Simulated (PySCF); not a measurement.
**Towards the basis-set limit for AlCl**

What constants does extrapolated CCSD(T) give for AlCl, and what does each step add?

The runs use PySCF 2.14.0; CCSD(T) on RHF, no relativity in the base curves; scalar relativity is added as a correction.

2 further runs of the same task are left out: 2 set aside as unsound or not needed.

**The experiment to reproduce.**

From Huber and Herzberg, Constants of Diatomic Molecules, 1979, for the gas: bond length Re 2.13011 Å; harmonic wavenumber ωe 481.3 cm⁻¹.

How close the calculation comes is told below.

## 1. Set-up

* molecule: AlCl
* state: singlet, unpaired electrons none
* smaller basis: Al cc-pV(T+d)Z, Cl cc-pV(T+d)Z
* larger basis: Al cc-pV(Q+d)Z, Cl cc-pV(Q+d)Z
* frozen core orbitals: 10
* extrapolation: correlation as n⁻³ (n = 3, 4), Hartree–Fock as (n+1)·exp(−9√n)
* corrections: core–valence correlation, scalar relativity
* distances (Å): 1.8980, 1.9843, 2.0706, 2.1568, 2.2431, 2.3509, 2.4588
* masses (u): 26.9815, 34.9689
* dissociation limit: Al + Cl

Run with:

```sh
$ OMP_NUM_THREADS=4 python comp.py task.json out
```

## 2. The runs

The logs of the single runs were not kept.

Parts of the energy along the bond, in eV from Al + Cl:

```tsv
R (Å)	HF/CBS	CCSD corr.	(T)	core–valence	relativity	total
1.8980	-3.437	-1.194	-0.1317	-0.0390	0.0058	-4.795
1.9843	-3.802	-1.183	-0.1340	-0.0264	0.0082	-5.137
2.0706	-3.973	-1.173	-0.1366	-0.0173	0.0095	-5.290
2.1568	-4.012	-1.163	-0.1391	-0.0109	0.0101	-5.315
2.2431	-3.960	-1.153	-0.1415	-0.0065	0.0102	-5.251
2.3509	-3.812	-1.141	-0.1442	-0.0029	0.0100	-5.091
2.4588	-3.609	-1.129	-0.1464	-0.0009	0.0096	-4.875
```

The whole job (state search and all levels along the bond) took 7.5 min on 4 threads of Arm Neoverse V2 (shared host), peak memory 4.5 GiB.

## 3. Constants step by step

```tsv
level	Re (Å)	ωe (cm⁻¹)	ωexe (cm⁻¹)	αe (cm⁻¹)	De (eV)
CCSD(T)/cc-pVTZ(-PP)	2.1474	482.7	1.95	0.00149	5.070
CCSD(T)/cc-pVQZ(-PP)	2.1410	482.9	2.07	0.00156	5.214
HF/CBS	2.1451	476.4	2.19	0.00162	4.013
MP2/CBS	2.1386	483.1	2.11	0.00159	5.512
CCSD/CBS	2.1364	485.4	2.14	0.00159	5.178
CCSD(T)/CBS	2.1386	483.2	2.12	0.00159	5.316
CCSD(T)/CBS+CV	2.1335	483.5	2.13	0.00160	5.328
CCSD(T)/CBS+CV+SR	2.1331	482.7	2.12	0.00160	5.318
```

Differences from the measured constants:

```tsv
level	Re (mÅ)	ωe (%)
CCSD(T)/cc-pVTZ(-PP)	+17	+0.3
CCSD(T)/cc-pVQZ(-PP)	+11	+0.3
HF/CBS	+15	-1.0
MP2/CBS	+9	+0.4
CCSD/CBS	+6	+0.8
CCSD(T)/CBS	+9	+0.4
CCSD(T)/CBS+CV	+3	+0.5
CCSD(T)/CBS+CV+SR	+3	+0.3
```

The last step gives Re = 2.1331 Å, ωe = 482.7 cm⁻¹ and De = 5.318 eV; the smaller basis alone is off from it by +14.4 mÅ and -0.25 eV. Near the minimum the mean field binds by 4.01 eV and correlation adds 1.30 eV of binding. Measured (Huber and Herzberg, Constants of Diatomic Molecules, 1979): Re = 2.130113 Å, ωe = 481.3 cm⁻¹, so the last step misses by +2.9 mÅ and +1.4 cm⁻¹. T1 is 0.012. Spin–orbit coupling and excitations beyond (T) are left out.
